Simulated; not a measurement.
**BNH (doublet): PBE, BLYP, r2SCAN, B97M-V, PBE0, B3LYP, wB97M-V, B2PLYP over vertical spin and charge gaps, def2-QZVPP**

How well do these functionals follow the top wave-function level for BNH (doublet) over vertical spin and charge gaps?

Computed with an electronic-structure code, Gaussian basis. Level: def2-QZVPP, all electrons in the functionals, frozen cores in the correlation of double hybrids and RPA.

To be run: PBE, BLYP, r2SCAN, B97M-V, PBE0, B3LYP, wB97M-V, B2PLYP, at charge 0, doublet; charge 0, quartet; charge 1, singlet; charge 1, triplet.

2 further runs of the same task are left out: 2 set aside as unsound or not needed.

## (1) The system

The geometry is a PBE0/def2-TZVP stationary point (not a proven minimum).

3 atoms, charge 0, spin multiplicity 2.

Atoms are counted from 1 here; the program's logs count them from 0.

Bond lengths: B1–N2 1.306 Å, B1–H3 1.174 Å. Angles: N2–B1–H3 180.0°.

Coordinates:

| atom | x (Å) | y (Å) | z (Å) |
| --- | --- | --- | --- |
| B1 | 0.0000 | 0.0000 | 0.0439 |
| N2 | 0.0000 | 0.0000 | -1.2617 |
| H3 | 0.0000 | 0.0000 | 1.2178 |

No dispersion term is added; B97M-V, wB97M-V hold VV10 nonlocal correlation. B3LYP takes the VWN-RPA correlation.

The geometry shown and the zero of energy belong to the point charge 0, doublet. The yardstick, UCCSD(T), and other wave-function levels (R restricted, U unrestricted, valence and pair active spaces) come from earlier runs.

## (2) PBE, charge 0, doublet

in.yaml

```yaml
crystal:
  periodic: [false, false, false]
  atoms:
    - {symbol: B, position_ang: [0.000000, 0.000000, 0.043923]}
    - {symbol: N, position_ang: [0.000000, 0.000000, -1.261739]}
    - {symbol: H, position_ang: [0.000000, 0.000000, 1.217815]}
basis:
  gaussian: {orbitals: "def2-QZVPP.json"}
magnetization: {spin_polarized: true, initial_magnetization: 1}
hamiltonian: {xc: {name: PBE}}
output: {orbitals: {seedname: orbitals}}
```

Run with:

```sh
dft run in.yaml --threads 1 --pin off --events-out ev --progress --plain --max-ram 2393MiB
```

The program printed, cut to the lines that bear on the results:

```text
Functional definition: PBE
  name "PBE"
  cite "Perdew, Burke & Ernzerhof, Phys. Rev. Lett. 77, 3865 (1996) doi:10.1103/PhysRevLett.77.3865"
  parent pbe
[...]
430 factors; their error is unknown
[...]
mean field -2177.31835129 eV, -80.0149735704 hartree, gradient 1.4e-5 eV, S^2 0.752839; 6 other end points of the search recorded, 0 dependent functions left out
reference -2177.31838977 eV, -80.0149749848 hartree; 7, 6 occupied and 137, 138 virtual orbitals, 430 factors
Total energy: -2177.31838977 eV, -80.0149749848 hartree
```

Wall time 6 s (1 thread of Arm Neoverse V2, shared host).

From the report: ⟨S²⟩ of the determinant 0.753 (pure doublet: 0.75).

## (3) PBE, charge 0, quartet

in.yaml: that of step 2 with these lines changed.

```diff
@@ -8,3 +8,3 @@
   gaussian: {orbitals: "def2-QZVPP.json"}
-magnetization: {spin_polarized: true, initial_magnetization: 1}
+magnetization: {spin_polarized: true, initial_magnetization: 3}
 hamiltonian: {xc: {name: PBE}}
```

Same command.

The program printed, cut to the lines that bear on the results:

```text
Functional definition: PBE
  name "PBE"
  cite "Perdew, Burke & Ernzerhof, Phys. Rev. Lett. 77, 3865 (1996) doi:10.1103/PhysRevLett.77.3865"
  parent pbe
[...]
430 factors; their error is unknown
[...]
mean field -2172.13103621 eV, -79.8243432573 hartree, gradient 2.4e-5 eV, S^2 3.759197; 9 other end points of the search recorded, 0 dependent functions left out
reference -2172.13108051 eV, -79.8243448852 hartree; 8, 5 occupied and 136, 139 virtual orbitals, 430 factors
Total energy: -2172.13108051 eV, -79.8243448852 hartree
```

Wall time 9 s (1 thread of Arm Neoverse V2, shared host).

From the report: ⟨S²⟩ of the determinant 3.759 (pure quartet: 3.75).

From charge 0, doublet: +5.187 eV.

## (4) PBE, charge 1, singlet

in.yaml: that of step 3 with these lines changed.

```diff
@@ -8,3 +8,4 @@
   gaussian: {orbitals: "def2-QZVPP.json"}
-magnetization: {spin_polarized: true, initial_magnetization: 3}
+total_charge: 1
+magnetization: {spin_polarized: true, initial_magnetization: 0}
 hamiltonian: {xc: {name: PBE}}
```

Launched as before.

The program printed, cut to the lines that bear on the results:

```text
Functional definition: PBE
  name "PBE"
  cite "Perdew, Burke & Ernzerhof, Phys. Rev. Lett. 77, 3865 (1996) doi:10.1103/PhysRevLett.77.3865"
  parent pbe
[...]
430 factors; their error is unknown
[...]
mean field -2165.32338882 eV, -79.5741668301 hartree, gradient 3.9e-5 eV, S^2 1.003402; 12 other end points of the search recorded, 0 dependent functions left out
reference -2165.32341744 eV, -79.5741678822 hartree; 6, 6 occupied and 138, 138 virtual orbitals, 430 factors
Total energy: -2165.32341744 eV, -79.5741678822 hartree
```

Run time: 17 s. Hardware: 1 thread of Arm Neoverse V2, shared host.

From the report: ⟨S²⟩ of the determinant 1.003 (pure singlet: 0.00). The determinant is far from a pure spin state, so its energy mixes those of several spin states (harmless only where they are near-degenerate, as at dissociation).

From charge 0, doublet: +11.995 eV.

## (5) PBE, charge 1, triplet

in.yaml: that of step 4 with these lines changed.

```diff
@@ -9,3 +9,3 @@
 total_charge: 1
-magnetization: {spin_polarized: true, initial_magnetization: 0}
+magnetization: {spin_polarized: true, initial_magnetization: 2}
 hamiltonian: {xc: {name: PBE}}
```

The command is unchanged.

The program printed, cut to the lines that bear on the results:

```text
Functional definition: PBE
  name "PBE"
  cite "Perdew, Burke & Ernzerhof, Phys. Rev. Lett. 77, 3865 (1996) doi:10.1103/PhysRevLett.77.3865"
  parent pbe
[...]
430 factors; their error is unknown
[...]
mean field -2165.77007851 eV, -79.5905823737 hartree, gradient 3.5e-5 eV, S^2 2.003712; 5 other end points of the search recorded, 0 dependent functions left out
reference -2165.77010737 eV, -79.5905834341 hartree; 7, 5 occupied and 137, 139 virtual orbitals, 430 factors
Total energy: -2165.77010737 eV, -79.5905834341 hartree
```

Wall time 6 s (1 thread of Arm Neoverse V2, shared host).

From the report: ⟨S²⟩ of the determinant 2.004 (pure triplet: 2.00).

From charge 0, doublet: +11.548 eV.

## (6) BLYP, charge 0, doublet

in.yaml

```yaml
crystal:
  periodic: [false, false, false]
  atoms:
    - {symbol: B, position_ang: [0.000000, 0.000000, 0.043923]}
    - {symbol: N, position_ang: [0.000000, 0.000000, -1.261739]}
    - {symbol: H, position_ang: [0.000000, 0.000000, 1.217815]}
basis:
  gaussian: {orbitals: "def2-QZVPP.json"}
magnetization: {spin_polarized: true, initial_magnetization: 1}
hamiltonian: {xc: {name: BLYP}}
```

The command is unchanged.

The program printed, cut to the lines that bear on the results:

```text
Functional definition: BLYP
  name "BLYP"
  cite "Becke, Phys. Rev. A 38, 3098 (1988) doi:10.1103/PhysRevA.38.3098"
  cite "Lee, Yang & Parr, Phys. Rev. B 37, 785 (1988) doi:10.1103/PhysRevB.37.785"
[...]
430 factors; their error is unknown
[...]
mean field -2179.87804701 eV, -80.1090406532 hartree, gradient 4.6e-5 eV, S^2 0.752603; 6 other end points of the search recorded, 0 dependent functions left out
reference -2179.87831305 eV, -80.1090504300 hartree; 7, 6 occupied and 137, 138 virtual orbitals, 430 factors
Total energy: -2179.87831305 eV, -80.1090504300 hartree
```

It took 6.5 s on 1 thread of Arm Neoverse V2, shared host.

From the report: ⟨S²⟩ of the determinant 0.753 (pure doublet: 0.75).

## (7) BLYP, charge 0, quartet

in.yaml: that of step 6 with these lines changed.

```diff
@@ -8,3 +8,3 @@
   gaussian: {orbitals: "def2-QZVPP.json"}
-magnetization: {spin_polarized: true, initial_magnetization: 1}
+magnetization: {spin_polarized: true, initial_magnetization: 3}
 hamiltonian: {xc: {name: BLYP}}
```

Same command.

The program printed, cut to the lines that bear on the results:

```text
Functional definition: BLYP
  name "BLYP"
  cite "Becke, Phys. Rev. A 38, 3098 (1988) doi:10.1103/PhysRevA.38.3098"
  cite "Lee, Yang & Parr, Phys. Rev. B 37, 785 (1988) doi:10.1103/PhysRevB.37.785"
[...]
430 factors; their error is unknown
[...]
mean field -2174.56696271 eV, -79.9138619053 hartree, gradient 2.6e-5 eV, S^2 3.757319; 9 other end points of the search recorded, 0 dependent functions left out
reference -2174.56723788 eV, -79.9138720174 hartree; 8, 5 occupied and 136, 139 virtual orbitals, 430 factors
Total energy: -2174.56723788 eV, -79.9138720174 hartree
```

Run time: 11 s. Hardware: 1 thread of Arm Neoverse V2, shared host.

From the report: ⟨S²⟩ of the determinant 3.757 (pure quartet: 3.75).

From charge 0, doublet: +5.311 eV.

## (8) BLYP, charge 1, singlet

in.yaml: that of step 7 with these lines changed.

```diff
@@ -8,3 +8,4 @@
   gaussian: {orbitals: "def2-QZVPP.json"}
-magnetization: {spin_polarized: true, initial_magnetization: 3}
+total_charge: 1
+magnetization: {spin_polarized: true, initial_magnetization: 0}
 hamiltonian: {xc: {name: BLYP}}
```

The command is unchanged.

The program printed, cut to the lines that bear on the results:

```text
Functional definition: BLYP
  name "BLYP"
  cite "Becke, Phys. Rev. A 38, 3098 (1988) doi:10.1103/PhysRevA.38.3098"
  cite "Lee, Yang & Parr, Phys. Rev. B 37, 785 (1988) doi:10.1103/PhysRevB.37.785"
[...]
430 factors; their error is unknown
[...]
mean field -2168.01104289 eV, -79.6729362956 hartree, gradient 5.1e-5 eV, S^2 1.002790; 12 other end points of the search recorded, 0 dependent functions left out
reference -2168.01126895 eV, -79.6729446030 hartree; 6, 6 occupied and 138, 138 virtual orbitals, 430 factors
Total energy: -2168.01126895 eV, -79.6729446030 hartree
```

Wall time 17 s (1 thread of Arm Neoverse V2, shared host).

From the report: ⟨S²⟩ of the determinant 1.003 (pure singlet: 0.00). The determinant is far from a pure spin state, so its energy mixes those of several spin states (harmless only where they are near-degenerate, as at dissociation).

From charge 0, doublet: +11.867 eV.

## (9) BLYP, charge 1, triplet

in.yaml: that of step 8 with these lines changed.

```diff
@@ -9,3 +9,3 @@
 total_charge: 1
-magnetization: {spin_polarized: true, initial_magnetization: 0}
+magnetization: {spin_polarized: true, initial_magnetization: 2}
 hamiltonian: {xc: {name: BLYP}}
```

Launched as before.

The program printed, cut to the lines that bear on the results:

```text
Functional definition: BLYP
  name "BLYP"
  cite "Becke, Phys. Rev. A 38, 3098 (1988) doi:10.1103/PhysRevA.38.3098"
  cite "Lee, Yang & Parr, Phys. Rev. B 37, 785 (1988) doi:10.1103/PhysRevB.37.785"
[...]
430 factors; their error is unknown
[...]
mean field -2168.39762264 eV, -79.6871428394 hartree, gradient 3.2e-5 eV, S^2 2.003015; 5 other end points of the search recorded, 0 dependent functions left out
reference -2168.39784786 eV, -79.6871511161 hartree; 7, 5 occupied and 137, 139 virtual orbitals, 430 factors
Total energy: -2168.39784786 eV, -79.6871511161 hartree
```

Wall time 6.5 s (1 thread of Arm Neoverse V2, shared host).

From the report: ⟨S²⟩ of the determinant 2.003 (pure triplet: 2.00).

From charge 0, doublet: +11.480 eV.

## (10) r2SCAN, charge 0, doublet

in.yaml: that of step 9 with these lines changed.

```diff
@@ -8,4 +8,3 @@
   gaussian: {orbitals: "def2-QZVPP.json"}
-total_charge: 1
-magnetization: {spin_polarized: true, initial_magnetization: 2}
-hamiltonian: {xc: {name: BLYP}}
+magnetization: {spin_polarized: true, initial_magnetization: 1}
+hamiltonian: {xc: {name: r2SCAN}}
```

The command is unchanged.

The program printed, cut to the lines that bear on the results:

```text
Functional definition: r2SCAN
  name "r2SCAN"
  cite "Furness, Kaplan, Ning, Perdew & Sun, J. Phys. Chem. Lett. 11, 8208 (2020) doi:10.1021/acs.jpclett.0c02405"
  cite "Furness, Kaplan, Ning, Perdew & Sun, J. Phys. Chem. Lett. 11, 9248 (2020) doi:10.1021/acs.jpclett.0c03077"
  parent r2scan
[...]
430 factors; their error is unknown
[...]
mean field -2178.94311234 eV, -80.0746824380 hartree, gradient 2.5e-5 eV, S^2 0.755660; 2 other end points of the search recorded, 0 dependent functions left out
reference -2178.94312690 eV, -80.0746829730 hartree; 7, 6 occupied and 137, 138 virtual orbitals, 430 factors
Total energy: -2178.94312690 eV, -80.0746829730 hartree
```

Run time: 6.5 s. Hardware: 1 thread of Arm Neoverse V2, shared host.

From the report: ⟨S²⟩ of the determinant 0.756 (pure doublet: 0.75).

## (11) r2SCAN, charge 0, quartet

in.yaml: that of step 10 with these lines changed.

```diff
@@ -8,3 +8,3 @@
   gaussian: {orbitals: "def2-QZVPP.json"}
-magnetization: {spin_polarized: true, initial_magnetization: 1}
+magnetization: {spin_polarized: true, initial_magnetization: 3}
 hamiltonian: {xc: {name: r2SCAN}}
```

Launched as before.

The program printed, cut to the lines that bear on the results:

```text
Functional definition: r2SCAN
  name "r2SCAN"
  cite "Furness, Kaplan, Ning, Perdew & Sun, J. Phys. Chem. Lett. 11, 8208 (2020) doi:10.1021/acs.jpclett.0c02405"
  cite "Furness, Kaplan, Ning, Perdew & Sun, J. Phys. Chem. Lett. 11, 9248 (2020) doi:10.1021/acs.jpclett.0c03077"
  parent r2scan
[...]
430 factors; their error is unknown
[...]
mean field -2173.93896505 eV, -79.8907834169 hartree, gradient 1.7e-5 eV, S^2 3.767041; 5 other end points of the search recorded, 0 dependent functions left out
reference -2173.93898365 eV, -79.8907841002 hartree; 8, 5 occupied and 136, 139 virtual orbitals, 430 factors
Total energy: -2173.93898365 eV, -79.8907841002 hartree
```

It took 11 s on 1 thread of Arm Neoverse V2, shared host.

From the report: ⟨S²⟩ of the determinant 3.767 (pure quartet: 3.75).

From charge 0, doublet: +5.004 eV.

## (12) r2SCAN, charge 1, singlet

in.yaml: that of step 11 with these lines changed.

```diff
@@ -8,3 +8,4 @@
   gaussian: {orbitals: "def2-QZVPP.json"}
-magnetization: {spin_polarized: true, initial_magnetization: 3}
+total_charge: 1
+magnetization: {spin_polarized: true, initial_magnetization: 0}
 hamiltonian: {xc: {name: r2SCAN}}
```

Launched as before.

The program printed, cut to the lines that bear on the results:

```text
Functional definition: r2SCAN
  name "r2SCAN"
  cite "Furness, Kaplan, Ning, Perdew & Sun, J. Phys. Chem. Lett. 11, 8208 (2020) doi:10.1021/acs.jpclett.0c02405"
  cite "Furness, Kaplan, Ning, Perdew & Sun, J. Phys. Chem. Lett. 11, 9248 (2020) doi:10.1021/acs.jpclett.0c03077"
  parent r2scan
[...]
430 factors; their error is unknown
[...]
mean field -2167.18781183 eV, -79.6426831122 hartree, gradient 4.0e-5 eV, S^2 1.006986; 5 other end points of the search recorded, 0 dependent functions left out
reference -2167.18782119 eV, -79.6426834559 hartree; 6, 6 occupied and 138, 138 virtual orbitals, 430 factors
Total energy: -2167.18782119 eV, -79.6426834559 hartree
```

Run time: 15 s. Hardware: 1 thread of Arm Neoverse V2, shared host.

From the report: ⟨S²⟩ of the determinant 1.007 (pure singlet: 0.00). The determinant is far from a pure spin state, so its energy mixes those of several spin states (harmless only where they are near-degenerate, as at dissociation).

From charge 0, doublet: +11.755 eV.

## (13) r2SCAN, charge 1, triplet

in.yaml: that of step 12 with these lines changed.

```diff
@@ -9,3 +9,3 @@
 total_charge: 1
-magnetization: {spin_polarized: true, initial_magnetization: 0}
+magnetization: {spin_polarized: true, initial_magnetization: 2}
 hamiltonian: {xc: {name: r2SCAN}}
```

Same command.

The program printed, cut to the lines that bear on the results:

```text
Functional definition: r2SCAN
  name "r2SCAN"
  cite "Furness, Kaplan, Ning, Perdew & Sun, J. Phys. Chem. Lett. 11, 8208 (2020) doi:10.1021/acs.jpclett.0c02405"
  cite "Furness, Kaplan, Ning, Perdew & Sun, J. Phys. Chem. Lett. 11, 9248 (2020) doi:10.1021/acs.jpclett.0c03077"
  parent r2scan
[...]
430 factors; their error is unknown
[...]
mean field -2167.52217646 eV, -79.6549707857 hartree, gradient 2.2e-5 eV, S^2 2.006630; 3 other end points of the search recorded, 0 dependent functions left out
reference -2167.52218593 eV, -79.6549711335 hartree; 7, 5 occupied and 137, 139 virtual orbitals, 430 factors
Total energy: -2167.52218593 eV, -79.6549711335 hartree
```

It took 14 s on 1 thread of Arm Neoverse V2, shared host.

From the report: ⟨S²⟩ of the determinant 2.007 (pure triplet: 2.00).

From charge 0, doublet: +11.421 eV.

[end of part 1 of 3]
